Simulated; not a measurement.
# PH3+ (doublet): B3LYP, r2SCANh over a scan of the distance P1–H2, cc-pVDZ

How well do these functionals follow the top wave-function level for PH3+ (doublet) over a scan of the distance P1–H2?

The runs use an electronic-structure code, Gaussian basis; cc-pVDZ, all electrons in the functionals.

Plan: B3LYP, r2SCANh, at 1.104 Å; 1.266 Å; 1.405 Å; 1.559 Å; 1.747 Å; 1.961 Å; 2.298 Å; 2.567 Å; 3.056 Å; 3.767 Å; 4.790 Å.

## 1. The system

The geometry derives from a PBE0/def2-TZVP stationary point (not a proven minimum). One bond is set to the value named and the two fragments are kept rigid.

4 atoms, charge 1, spin multiplicity 2.

Atoms are counted from 1 here; the program's logs count them from 0.

Bond lengths: P1–H2 1.405 Å, P1–H3 1.405 Å, P1–H4 1.405 Å. Angles: H2–P1–H3 113.3°, H2–P1–H4 113.3°, H3–P1–H4 113.3°.

No dispersion term is added. B3LYP takes the VWN-RPA correlation.

The geometry shown and the zero of energy belong to the point 1.405 Å. The yardstick, FCI, and other wave-function levels (R restricted, U unrestricted, valence and pair active spaces) come from earlier runs.

## 2. B3LYP, 1.104 Å

Input file in.yaml:

```yaml
crystal:
  periodic: [false, false, false]
  atoms:
    - {symbol: P, position_ang: [0.008671, 0.000048, -0.030570]}
    - {symbol: H, position_ang: [1.072841, 0.011484, 0.263077]}
    - {symbol: H, position_ang: [-0.681817, 1.166878, 0.336549]}
    - {symbol: H, position_ang: [-0.657493, -1.179824, 0.339794]}
basis:
  gaussian: {orbitals: cc-pVDZ}
total_charge: 1
magnetization: {spin_polarized: true, initial_magnetization: 1}
hamiltonian: {xc: {name: B3LYP}}
```

The run is started by

```sh
> dft run in.yaml --threads 1 --pin off --events-out ev --progress --plain --max-ram 2816MiB --backend cpu
```

The log of the run:

```text
Functional definition: B3LYP
  name "B3LYP"
  cite "Stephens, Devlin, Chabalowski & Frisch, J. Phys. Chem. 98, 11623 (1994) doi:10.1021/j100096a001"
  cite "Becke, Phys. Rev. A 38, 3098 (1988) doi:10.1103/PhysRevA.38.3098"
  cite "Lee, Yang & Parr, Phys. Rev. B 37, 785 (1988) doi:10.1103/PhysRevB.37.785"
  cite "Vosko, Wilk & Nusair, Can. J. Phys. 58, 1200 (1980) doi:10.1139/p80-159"
  parameter a0 = 0.2
  parameter ax = 0.72
  parameter ac = 0.81
  exchange = (1 - a0 - ax)*slater_x + ax*b88_x + a0*exact_x
  correlation = (1 - ac)*vwn_rpa_c + ac*lyp_c
319 factors; integrals over basis functions are off by at most 1.0e-3 eV
mean field evaluation 1: about -9325.2447 eV, gradient 1.1e1 eV
mean field evaluation 2: about -9325.8996 eV, gradient 6.3e0 eV
mean field evaluation 4: about -9326.1496 eV, gradient 4.0e-1 eV
mean field evaluation 8: about -9326.2189 eV, gradient 9.8e-3 eV
mean field evaluation 16: about -9326.2189 eV, gradient 1.7e-5 eV
mean field -9326.21890564 eV, -342.7322232441 hartree, gradient 1.7e-5 eV, S^2 0.752325; 0 other end points of the search recorded, 0 dependent functions left out
reference -9326.21906553 eV, -342.7322291199 hartree; 9, 8 occupied and 24, 25 virtual orbitals, 319 factors
Total energy: -9326.21906553 eV, -342.7322291199 hartree
```

It took 0.55 s on 1 thread of AMD EPYC 7R13, shared host.

From the report: ⟨S²⟩ of the determinant 0.752 (pure doublet: 0.75).

## 3. B3LYP, 1.266 Å

Input file in.yaml:

```yaml
crystal:
  periodic: [false, false, false]
  atoms:
    - {symbol: P, position_ang: [0.004042, -0.000002, -0.031848]}
    - {symbol: H, position_ang: [1.224366, 0.013112, 0.304889]}
    - {symbol: H, position_ang: [-0.686446, 1.166828, 0.335271]}
    - {symbol: H, position_ang: [-0.662122, -1.179874, 0.338516]}
basis:
  gaussian: {orbitals: cc-pVDZ}
total_charge: 1
magnetization: {spin_polarized: true, initial_magnetization: 1}
hamiltonian: {xc: {name: B3LYP}}
```

The command is unchanged.

The log of the run, cut to the lines that bear on the results:

```text
Functional definition: B3LYP
  name "B3LYP"
  cite "Stephens, Devlin, Chabalowski & Frisch, J. Phys. Chem. 98, 11623 (1994) doi:10.1021/j100096a001"
  cite "Becke, Phys. Rev. A 38, 3098 (1988) doi:10.1103/PhysRevA.38.3098"
  cite "Lee, Yang & Parr, Phys. Rev. B 37, 785 (1988) doi:10.1103/PhysRevB.37.785"
  cite "Vosko, Wilk & Nusair, Can. J. Phys. 58, 1200 (1980) doi:10.1139/p80-159"
[...]
319 factors; integrals over basis functions are off by at most 1.2e-3 eV
[...]
mean field -9327.75088259 eV, -342.7885223584 hartree, gradient 1.8e-5 eV, S^2 0.752337; 0 other end points of the search recorded, 0 dependent functions left out
reference -9327.75104170 eV, -342.7885282056 hartree; 9, 8 occupied and 24, 25 virtual orbitals, 319 factors
Total energy: -9327.75104170 eV, -342.7885282056 hartree
```

Run time: 0.52 s. Hardware: 1 thread of AMD EPYC 7R13, shared host.

From the report: ⟨S²⟩ of the determinant 0.752 (pure doublet: 0.75).

## 4. B3LYP, 1.405 Å

Input file in.yaml:

```yaml
crystal:
  periodic: [false, false, false]
  atoms:
    - {symbol: P, position_ang: [0.000079, -0.000045, -0.032941]}
    - {symbol: H, position_ang: [1.354052, 0.014506, 0.340675]}
    - {symbol: H, position_ang: [-0.690409, 1.166785, 0.334178]}
    - {symbol: H, position_ang: [-0.666085, -1.179917, 0.337423]}
basis:
  gaussian: {orbitals: cc-pVDZ}
total_charge: 1
magnetization: {spin_polarized: true, initial_magnetization: 1}
hamiltonian: {xc: {name: B3LYP}}
```

The command is unchanged.

The log of the run, cut to the lines that bear on the results:

```text
Functional definition: B3LYP
  name "B3LYP"
  cite "Stephens, Devlin, Chabalowski & Frisch, J. Phys. Chem. 98, 11623 (1994) doi:10.1021/j100096a001"
  cite "Becke, Phys. Rev. A 38, 3098 (1988) doi:10.1103/PhysRevA.38.3098"
  cite "Lee, Yang & Parr, Phys. Rev. B 37, 785 (1988) doi:10.1103/PhysRevB.37.785"
  cite "Vosko, Wilk & Nusair, Can. J. Phys. 58, 1200 (1980) doi:10.1139/p80-159"
[...]
321 factors; integrals over basis functions are off by at most 1.2e-3 eV
[...]
mean field -9328.07557889 eV, -342.8004547276 hartree, gradient 3.7e-5 eV, S^2 0.752355; 0 other end points of the search recorded, 0 dependent functions left out
reference -9328.07574115 eV, -342.8004606903 hartree; 9, 8 occupied and 24, 25 virtual orbitals, 321 factors
Total energy: -9328.07574115 eV, -342.8004606903 hartree
```

It took 0.54 s on 1 thread of AMD EPYC 7R13, shared host.

From the report: ⟨S²⟩ of the determinant 0.752 (pure doublet: 0.75).

## 5. B3LYP, 1.559 Å

Input file in.yaml:

```yaml
crystal:
  periodic: [false, false, false]
  atoms:
    - {symbol: P, position_ang: [-0.004332, -0.000092, -0.034158]}
    - {symbol: H, position_ang: [1.498422, 0.016058, 0.380512]}
    - {symbol: H, position_ang: [-0.694820, 1.166738, 0.332961]}
    - {symbol: H, position_ang: [-0.670496, -1.179964, 0.336206]}
basis:
  gaussian: {orbitals: cc-pVDZ}
total_charge: 1
magnetization: {spin_polarized: true, initial_magnetization: 1}
hamiltonian: {xc: {name: B3LYP}}
```

Launched as before.

The log of the run, cut to the lines that bear on the results:

```text
Functional definition: B3LYP
  name "B3LYP"
  cite "Stephens, Devlin, Chabalowski & Frisch, J. Phys. Chem. 98, 11623 (1994) doi:10.1021/j100096a001"
  cite "Becke, Phys. Rev. A 38, 3098 (1988) doi:10.1103/PhysRevA.38.3098"
  cite "Lee, Yang & Parr, Phys. Rev. B 37, 785 (1988) doi:10.1103/PhysRevB.37.785"
  cite "Vosko, Wilk & Nusair, Can. J. Phys. 58, 1200 (1980) doi:10.1139/p80-159"
[...]
320 factors; integrals over basis functions are off by at most 1.2e-3 eV
[...]
mean field -9327.89845340 eV, -342.7939454858 hartree, gradient 3.9e-5 eV, S^2 0.752362; 0 other end points of the search recorded, 0 dependent functions left out
reference -9327.89862004 eV, -342.7939516097 hartree; 9, 8 occupied and 24, 25 virtual orbitals, 320 factors
Total energy: -9327.89862004 eV, -342.7939516097 hartree
```

Wall time 0.52 s (1 thread of AMD EPYC 7R13, shared host).

From the report: ⟨S²⟩ of the determinant 0.752 (pure doublet: 0.75).

From 1.405 Å: +17.1 kJ/mol.

## 6. B3LYP, 1.747 Å

Input file in.yaml:

```yaml
crystal:
  periodic: [false, false, false]
  atoms:
    - {symbol: P, position_ang: [-0.009704, -0.000150, -0.035641]}
    - {symbol: H, position_ang: [1.674267, 0.017947, 0.429035]}
    - {symbol: H, position_ang: [-0.700192, 1.166680, 0.331478]}
    - {symbol: H, position_ang: [-0.675868, -1.180022, 0.334723]}
basis:
  gaussian: {orbitals: cc-pVDZ}
total_charge: 1
magnetization: {spin_polarized: true, initial_magnetization: 1}
hamiltonian: {xc: {name: B3LYP}}
```

Same command.

The log of the run, cut to the lines that bear on the results:

```text
Functional definition: B3LYP
  name "B3LYP"
  cite "Stephens, Devlin, Chabalowski & Frisch, J. Phys. Chem. 98, 11623 (1994) doi:10.1021/j100096a001"
  cite "Becke, Phys. Rev. A 38, 3098 (1988) doi:10.1103/PhysRevA.38.3098"
  cite "Lee, Yang & Parr, Phys. Rev. B 37, 785 (1988) doi:10.1103/PhysRevB.37.785"
  cite "Vosko, Wilk & Nusair, Can. J. Phys. 58, 1200 (1980) doi:10.1139/p80-159"
[...]
324 factors; integrals over basis functions are off by at most 1.6e-3 eV
[...]
mean field -9327.33889602 eV, -342.7733821312 hartree, gradient 3.4e-5 eV, S^2 0.752278; 0 other end points of the search recorded, 0 dependent functions left out
reference -9327.33906693 eV, -342.7733884122 hartree; 9, 8 occupied and 24, 25 virtual orbitals, 324 factors
Total energy: -9327.33906693 eV, -342.7733884122 hartree
```

Run time: 0.58 s. Hardware: 1 thread of AMD EPYC 7R13, shared host.

From the report: ⟨S²⟩ of the determinant 0.752 (pure doublet: 0.75).

From 1.405 Å: +71.1 kJ/mol.

## 7. B3LYP, 1.961 Å

Input file in.yaml:

```yaml
crystal:
  periodic: [false, false, false]
  atoms:
    - {symbol: P, position_ang: [-0.015820, -0.000216, -0.037328]}
    - {symbol: H, position_ang: [1.874430, 0.020098, 0.484268]}
    - {symbol: H, position_ang: [-0.706308, 1.166614, 0.329791]}
    - {symbol: H, position_ang: [-0.681984, -1.180088, 0.333036]}
basis:
  gaussian: {orbitals: cc-pVDZ}
total_charge: 1
magnetization: {spin_polarized: true, initial_magnetization: 1}
hamiltonian: {xc: {name: B3LYP}}
```

The command is unchanged.

The log of the run, cut to the lines that bear on the results:

```text
Functional definition: B3LYP
  name "B3LYP"
  cite "Stephens, Devlin, Chabalowski & Frisch, J. Phys. Chem. 98, 11623 (1994) doi:10.1021/j100096a001"
  cite "Becke, Phys. Rev. A 38, 3098 (1988) doi:10.1103/PhysRevA.38.3098"
  cite "Lee, Yang & Parr, Phys. Rev. B 37, 785 (1988) doi:10.1103/PhysRevB.37.785"
  cite "Vosko, Wilk & Nusair, Can. J. Phys. 58, 1200 (1980) doi:10.1139/p80-159"
[...]
324 factors; integrals over basis functions are off by at most 1.3e-3 eV
[...]
mean field -9326.56498593 eV, -342.7449414601 hartree, gradient 4.1e-5 eV, S^2 0.752089; 0 other end points of the search recorded, 0 dependent functions left out
reference -9326.56515825 eV, -342.7449477926 hartree; 9, 8 occupied and 24, 25 virtual orbitals, 324 factors
Total energy: -9326.56515825 eV, -342.7449477926 hartree
```

It took 0.57 s on 1 thread of AMD EPYC 7R13, shared host.

From the report: ⟨S²⟩ of the determinant 0.752 (pure doublet: 0.75).

From 1.405 Å: +145.7 kJ/mol.

## 8. B3LYP, 2.298 Å

Input file in.yaml:

```yaml
crystal:
  periodic: [false, false, false]
  atoms:
    - {symbol: P, position_ang: [-0.025451, -0.000319, -0.039986]}
    - {symbol: H, position_ang: [2.189641, 0.023486, 0.571248]}
    - {symbol: H, position_ang: [-0.715939, 1.166511, 0.327133]}
    - {symbol: H, position_ang: [-0.691615, -1.180191, 0.330378]}
basis:
  gaussian: {orbitals: cc-pVDZ}
total_charge: 1
magnetization: {spin_polarized: true, initial_magnetization: 1}
hamiltonian: {xc: {name: B3LYP}}
```

Launched as before.

The log of the run, cut to the lines that bear on the results:

```text
Functional definition: B3LYP
  name "B3LYP"
  cite "Stephens, Devlin, Chabalowski & Frisch, J. Phys. Chem. 98, 11623 (1994) doi:10.1021/j100096a001"
  cite "Becke, Phys. Rev. A 38, 3098 (1988) doi:10.1103/PhysRevA.38.3098"
  cite "Lee, Yang & Parr, Phys. Rev. B 37, 785 (1988) doi:10.1103/PhysRevB.37.785"
  cite "Vosko, Wilk & Nusair, Can. J. Phys. 58, 1200 (1980) doi:10.1139/p80-159"
[...]
325 factors; integrals over basis functions are off by at most 1.3e-3 eV
[...]
mean field -9325.45865256 eV, -342.7042844585 hartree, gradient 7.0e-5 eV, S^2 0.809604; 2 other end points of the search recorded, 0 dependent functions left out
reference -9325.45882605 eV, -342.7042908343 hartree; 9, 8 occupied and 24, 25 virtual orbitals, 325 factors
Total energy: -9325.45882605 eV, -342.7042908343 hartree
```

Wall time 0.79 s (1 thread of AMD EPYC 7R13, shared host).

From the report: ⟨S²⟩ of the determinant 0.810 (pure doublet: 0.75).

From 1.405 Å: +252.5 kJ/mol.

## 9. B3LYP, 2.567 Å

Input file in.yaml:

```yaml
crystal:
  periodic: [false, false, false]
  atoms:
    - {symbol: P, position_ang: [-0.033138, -0.000402, -0.042107]}
    - {symbol: H, position_ang: [2.441249, 0.026190, 0.640676]}
    - {symbol: H, position_ang: [-0.723626, 1.166428, 0.325012]}
    - {symbol: H, position_ang: [-0.699302, -1.180274, 0.328257]}
basis:
  gaussian: {orbitals: cc-pVDZ}
total_charge: 1
magnetization: {spin_polarized: true, initial_magnetization: 1}
hamiltonian: {xc: {name: B3LYP}}
```

Same command.

The log of the run, cut to the lines that bear on the results:

```text
Functional definition: B3LYP
  name "B3LYP"
  cite "Stephens, Devlin, Chabalowski & Frisch, J. Phys. Chem. 98, 11623 (1994) doi:10.1021/j100096a001"
  cite "Becke, Phys. Rev. A 38, 3098 (1988) doi:10.1103/PhysRevA.38.3098"
  cite "Lee, Yang & Parr, Phys. Rev. B 37, 785 (1988) doi:10.1103/PhysRevB.37.785"
  cite "Vosko, Wilk & Nusair, Can. J. Phys. 58, 1200 (1980) doi:10.1139/p80-159"
[...]
326 factors; integrals over basis functions are off by at most 7.6e-4 eV
[...]
mean field -9324.91196107 eV, -342.6841939169 hartree, gradient 1.1e-5 eV, S^2 0.949419; 0 other end points of the search recorded, 0 dependent functions left out
reference -9324.91213942 eV, -342.6842004712 hartree; 9, 8 occupied and 24, 25 virtual orbitals, 326 factors
Total energy: -9324.91213942 eV, -342.6842004712 hartree
```

Run time: 0.63 s. Hardware: 1 thread of AMD EPYC 7R13, shared host.

From the report: ⟨S²⟩ of the determinant 0.949 (pure doublet: 0.75).

From 1.405 Å: +305.2 kJ/mol.

## 10. B3LYP, 3.056 Å

Input file in.yaml:

```yaml
crystal:
  periodic: [false, false, false]
  atoms:
    - {symbol: P, position_ang: [-0.047112, -0.000552, -0.045963]}
    - {symbol: H, position_ang: [2.898632, 0.031105, 0.766887]}
    - {symbol: H, position_ang: [-0.737600, 1.166278, 0.321156]}
    - {symbol: H, position_ang: [-0.713276, -1.180424, 0.324401]}
basis:
  gaussian: {orbitals: cc-pVDZ}
total_charge: 1
magnetization: {spin_polarized: true, initial_magnetization: 1}
hamiltonian: {xc: {name: B3LYP}}
```

Launched as before.

The log of the run, cut to the lines that bear on the results:

```text
Functional definition: B3LYP
  name "B3LYP"
  cite "Stephens, Devlin, Chabalowski & Frisch, J. Phys. Chem. 98, 11623 (1994) doi:10.1021/j100096a001"
  cite "Becke, Phys. Rev. A 38, 3098 (1988) doi:10.1103/PhysRevA.38.3098"
  cite "Lee, Yang & Parr, Phys. Rev. B 37, 785 (1988) doi:10.1103/PhysRevB.37.785"
  cite "Vosko, Wilk & Nusair, Can. J. Phys. 58, 1200 (1980) doi:10.1139/p80-159"
[...]
327 factors; integrals over basis functions are off by at most 7.6e-4 eV
[...]
mean field -9324.47415990 eV, -342.6681050208 hartree, gradient 2.9e-5 eV, S^2 1.034981; 4 other end points of the search recorded, 0 dependent functions left out
reference -9324.47435114 eV, -342.6681120486 hartree; 9, 8 occupied and 24, 25 virtual orbitals, 327 factors
Total energy: -9324.47435114 eV, -342.6681120486 hartree
```

It took 1.1 s on 1 thread of AMD EPYC 7R13, shared host.

From the report: ⟨S²⟩ of the determinant 1.035 (pure doublet: 0.75).

From 1.405 Å: +347.5 kJ/mol.

## 11. B3LYP, 3.767 Å

Input file in.yaml:

```yaml
crystal:
  periodic: [false, false, false]
  atoms:
    - {symbol: P, position_ang: [-0.067431, -0.000770, -0.051570]}
    - {symbol: H, position_ang: [3.563661, 0.038252, 0.950395]}
    - {symbol: H, position_ang: [-0.757919, 1.166060, 0.315549]}
    - {symbol: H, position_ang: [-0.733595, -1.180642, 0.318794]}
basis:
  gaussian: {orbitals: cc-pVDZ}
total_charge: 1
magnetization: {spin_polarized: true, initial_magnetization: 1}
hamiltonian: {xc: {name: B3LYP}}
```

Launched as before.

The log of the run, cut to the lines that bear on the results:

```text
Functional definition: B3LYP
  name "B3LYP"
  cite "Stephens, Devlin, Chabalowski & Frisch, J. Phys. Chem. 98, 11623 (1994) doi:10.1021/j100096a001"
  cite "Becke, Phys. Rev. A 38, 3098 (1988) doi:10.1103/PhysRevA.38.3098"
  cite "Lee, Yang & Parr, Phys. Rev. B 37, 785 (1988) doi:10.1103/PhysRevB.37.785"
  cite "Vosko, Wilk & Nusair, Can. J. Phys. 58, 1200 (1980) doi:10.1139/p80-159"
[...]
327 factors; integrals over basis functions are off by at most 7.6e-4 eV
[...]
mean field -9324.26382716 eV, -342.6603754353 hartree, gradient 4.9e-5 eV, S^2 1.022206; 4 other end points of the search recorded, 0 dependent functions left out
reference -9324.26403739 eV, -342.6603831610 hartree; 9, 8 occupied and 24, 25 virtual orbitals, 327 factors
Total energy: -9324.26403739 eV, -342.6603831610 hartree
```

Run time: 1.4 s. Hardware: 1 thread of AMD EPYC 7R13, shared host.

From the report: ⟨S²⟩ of the determinant 1.022 (pure doublet: 0.75).

From 1.405 Å: +367.8 kJ/mol.

## 12. B3LYP, 4.790 Å

Input file in.yaml:

```yaml
crystal:
  periodic: [false, false, false]
  atoms:
    - {symbol: P, position_ang: [-0.096666, -0.001084, -0.059637]}
    - {symbol: H, position_ang: [4.520518, 0.048535, 1.214431]}
    - {symbol: H, position_ang: [-0.787154, 1.165745, 0.307482]}
    - {symbol: H, position_ang: [-0.762830, -1.180957, 0.310727]}
basis:
  gaussian: {orbitals: cc-pVDZ}
total_charge: 1
magnetization: {spin_polarized: true, initial_magnetization: 1}
hamiltonian: {xc: {name: B3LYP}}
```

The command is unchanged.

The log of the run, cut to the lines that bear on the results:

```text
Functional definition: B3LYP
  name "B3LYP"
  cite "Stephens, Devlin, Chabalowski & Frisch, J. Phys. Chem. 98, 11623 (1994) doi:10.1021/j100096a001"
  cite "Becke, Phys. Rev. A 38, 3098 (1988) doi:10.1103/PhysRevA.38.3098"
  cite "Lee, Yang & Parr, Phys. Rev. B 37, 785 (1988) doi:10.1103/PhysRevB.37.785"
  cite "Vosko, Wilk & Nusair, Can. J. Phys. 58, 1200 (1980) doi:10.1139/p80-159"
[...]
325 factors; integrals over basis functions are off by at most 7.6e-4 eV
[...]
mean field -9324.21183570 eV, -342.6584647842 hartree, gradient 1.6e-5 eV, S^2 0.988134; 2 other end points of the search recorded, 0 dependent functions left out
reference -9324.21207470 eV, -342.6584735673 hartree; 9, 8 occupied and 24, 25 virtual orbitals, 325 factors
Total energy: -9324.21207470 eV, -342.6584735673 hartree
```

Wall time 1.2 s (1 thread of AMD EPYC 7R13, shared host).

From the report: ⟨S²⟩ of the determinant 0.988 (pure doublet: 0.75).

From 1.405 Å: +372.8 kJ/mol.

## 13. r2SCANh, 1.104 Å

Input file in.yaml:

```yaml
crystal:
  periodic: [false, false, false]
  atoms:
    - {symbol: P, position_ang: [0.008671, 0.000048, -0.030570]}
    - {symbol: H, position_ang: [1.072841, 0.011484, 0.263077]}
    - {symbol: H, position_ang: [-0.681817, 1.166878, 0.336549]}
    - {symbol: H, position_ang: [-0.657493, -1.179824, 0.339794]}
basis:
  gaussian: {orbitals: cc-pVDZ}
total_charge: 1
magnetization: {spin_polarized: true, initial_magnetization: 1}
hamiltonian: {xc: {name: r2SCANh}}
```

Same command.

The log of the run, cut to the lines that bear on the results:

```text
Functional definition: r2SCANh
  name "r2SCANh"
  cite "Bursch, Neugebauer, Ehlert & Grimme, J. Chem. Phys. 156, 134105 (2022) doi:10.1063/5.0086040"
  cite "Furness, Kaplan, Ning, Perdew & Sun, J. Phys. Chem. Lett. 11, 8208 (2020) doi:10.1021/acs.jpclett.0c02405"
  cite "Furness, Kaplan, Ning, Perdew & Sun, J. Phys. Chem. Lett. 11, 9248 (2020) doi:10.1021/acs.jpclett.0c03077"
  parent r2scan
[...]
319 factors; integrals over basis functions are off by at most 1.0e-3 eV
[...]
mean field -9324.84850288 eV, -342.6818618714 hartree, gradient 2.2e-5 eV, S^2 0.755333; 0 other end points of the search recorded, 0 dependent functions left out
reference -9324.84850936 eV, -342.6818621097 hartree; 9, 8 occupied and 24, 25 virtual orbitals, 319 factors
Total energy: -9324.84850936 eV, -342.6818621097 hartree
```

It took 0.92 s on 1 thread of AMD EPYC 7R13, shared host.

From the report: ⟨S²⟩ of the determinant 0.755 (pure doublet: 0.75).

## 14. r2SCANh, 1.266 Å

Input file in.yaml:

```yaml
crystal:
  periodic: [false, false, false]
  atoms:
    - {symbol: P, position_ang: [0.004042, -0.000002, -0.031848]}
    - {symbol: H, position_ang: [1.224366, 0.013112, 0.304889]}
    - {symbol: H, position_ang: [-0.686446, 1.166828, 0.335271]}
    - {symbol: H, position_ang: [-0.662122, -1.179874, 0.338516]}
basis:
  gaussian: {orbitals: cc-pVDZ}
total_charge: 1
magnetization: {spin_polarized: true, initial_magnetization: 1}
hamiltonian: {xc: {name: r2SCANh}}
```

The command is unchanged.

The log of the run, cut to the lines that bear on the results:

```text
Functional definition: r2SCANh
  name "r2SCANh"
  cite "Bursch, Neugebauer, Ehlert & Grimme, J. Chem. Phys. 156, 134105 (2022) doi:10.1063/5.0086040"
  cite "Furness, Kaplan, Ning, Perdew & Sun, J. Phys. Chem. Lett. 11, 8208 (2020) doi:10.1021/acs.jpclett.0c02405"
  cite "Furness, Kaplan, Ning, Perdew & Sun, J. Phys. Chem. Lett. 11, 9248 (2020) doi:10.1021/acs.jpclett.0c03077"
  parent r2scan
[...]
319 factors; integrals over basis functions are off by at most 1.2e-3 eV
[...]
mean field -9326.38281454 eV, -342.7382467849 hartree, gradient 2.4e-5 eV, S^2 0.755386; 0 other end points of the search recorded, 0 dependent functions left out
reference -9326.38282107 eV, -342.7382470249 hartree; 9, 8 occupied and 24, 25 virtual orbitals, 319 factors
Total energy: -9326.38282107 eV, -342.7382470249 hartree
```

Run time: 1 s. Hardware: 1 thread of AMD EPYC 7R13, shared host.

From the report: ⟨S²⟩ of the determinant 0.755 (pure doublet: 0.75).

(Part 1 of 2 ends here.)
